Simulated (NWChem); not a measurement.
# C4H4O (furan) at SVWN5/def2-SVP

Aim: energy and forces of C4H4O (furan). 

The results are computed with NWChem 7.3.0.

**The experiment to reproduce.**

From NIST CCCBDB, for the gas: dipole moment 0.66 D.

How close the calculation comes is told below.

## Step 1: The system as given

C4H4O has 9 atoms, charge 0, and is taken as a singlet. As SMILES, `c1ccoc1`. The coordinates come from a PBE0-D4/def2-TZVP relaxation.

Bond lengths: C1–C2 1.427 Å, C2–C3 1.353 Å, C3–O4 1.351 Å, C1–C5 1.353 Å, O4–C5 1.351 Å, C1–H6 1.078 Å, C2–H7 1.078 Å, C3–H8 1.077 Å, C5–H9 1.077 Å. Some angles: C1–C2–C3 106.0°, C2–C1–C5 106.0°, C2–C3–O4 110.5°, C3–O4–C5 107.0°, C1–C5–O4 110.5°, C1–C2–H7 127.6°, C3–C2–H7 126.5°, C2–C1–H6 127.6°, C5–C1–H6 126.5°, C2–C3–H8 133.4°.

## Step 2: Energy and forces at SVWN5/def2-SVP

Input file c4h4o.nw:

```
start c4h4o
memory stack 880 mb heap 220 mb global 1100 mb

geometry units angstrom noautosym nocenter noautoz
  C        0.281100       0.977400      -0.084000
  C        0.817600      -0.248800      -0.579600
  C       -0.000500      -1.224800      -0.122600
  O       -1.001000      -0.697400       0.616400
  C       -0.817300       0.641100       0.630900
  H        0.663600       1.973100      -0.240900
  H        1.694300      -0.382300      -1.192800
  H       -0.006600      -2.296600      -0.230700
  H       -1.542600       1.212000       1.186300
end

basis spherical bse
  * library def2-SVP
end

dft
  xc slater vwn_5
  grid fine
  convergence energy 1e-08
  maxiter 100
  mulliken
  noprint "final vectors analysis"
end

task dft gradient
```

The run is started by

```bash
nwchem c4h4o.nw > c4h4o.out
```

What it wrote:

```text
[...]
          Wavefunction type:  closed shell.
          No. of atoms     :     9
          No. of electrons :    36
[...]
          Charge           :     0
          Spin multiplicity:     1
[...]
          AO basis - number of functions:    90
[...]
              XC Information
              --------------
                        Slater Exchange Functional  1.000 local
                      VWN V Correlation Functional  1.000 local
[...]
 d= 0,ls=0.0,diis     1   -227.8420842274 -3.90D+02  1.05D-02  8.27D-01     1.5
[...]
 d= 0,ls=0.0,diis    11   -227.9066077920 -5.89D-09  3.19D-07  1.76D-09    10.9
         Total DFT energy =     -227.906607792017
      One electron energy =     -630.731685973855
           Coulomb energy =      270.783614688098
    Exchange-Corr. energy =      -29.750192118950
 Nuclear repulsion energy =      161.791655612691
[...]
      Total Density - Mulliken Population Analysis
     ---------------------------------------------
    Atom       Charge   Shell Charges
 -----------   ------   -------------------------------------------------------
    1 C    6     6.06   1.98  0.89  0.29  2.15  0.71  0.03
    2 C    6     6.06   1.98  0.89  0.29  2.15  0.71  0.03
    3 C    6     5.95   1.98  0.90  0.26  2.10  0.64  0.06
    4 O    8     8.15   1.99  1.09  0.64  2.88  1.54  0.02
    5 C    6     5.95   1.98  0.90  0.26  2.10  0.64  0.06
    6 H    1     0.97   0.72  0.22  0.02
    7 H    1     0.97   0.72  0.22  0.02
    8 H    1     0.95   0.72  0.21  0.02
    9 H    1     0.95   0.72  0.21  0.02
[...]
  wavefunction    = closed shell
                         DFT ENERGY GRADIENTS
    atom               coordinates                        gradient
                 x          y          z           x          y          z
   1 C       0.531202   1.847018  -0.158737   -0.005133   0.009278   0.004563
   2 C       1.545040  -0.470164  -1.095285    0.003390  -0.010429  -0.003475
   3 C      -0.000945  -2.314536  -0.231680    0.010506  -0.005675  -0.007753
   4 O      -1.891616  -1.317895   1.164827   -0.003693  -0.002601   0.002288
   5 C      -1.544473   1.211503   1.192228    0.001832   0.014183   0.000159
   6 H       1.254022   3.728618  -0.455235   -0.005322  -0.013043   0.002275
   7 H       3.201763  -0.722442  -2.254065   -0.011629   0.001414   0.008091
   8 H      -0.012472  -4.339945  -0.435960    0.000111   0.014664   0.001463
   9 H      -2.915091   2.290348   2.241782    0.009939  -0.007791  -0.007611
[...]
```

Run time: 15 s. Hardware: 1 thread of Intel Xeon Platinum 8488C (Sapphire Rapids), shared host; peak memory 0.12 GiB.

## Step 3: What came out

Level: SVWN5/def2-SVP.

| quantity | value |
| --- | --- |
| total energy | -227.90661 Eh |
| dipole moment | 0.49 D |
| largest force on an atom | 0.758 eV/Å |

**Reading.** Mulliken charges run from -0.15 on O4 to +0.05 on C3; they depend strongly on the basis. The largest force is 0.76 eV/Å: the shape isn't a stationary point for this species at this level. The measured dipole moment is 0.66 D (NIST CCCBDB); the computed value is 0.17 D (25 %) too low.
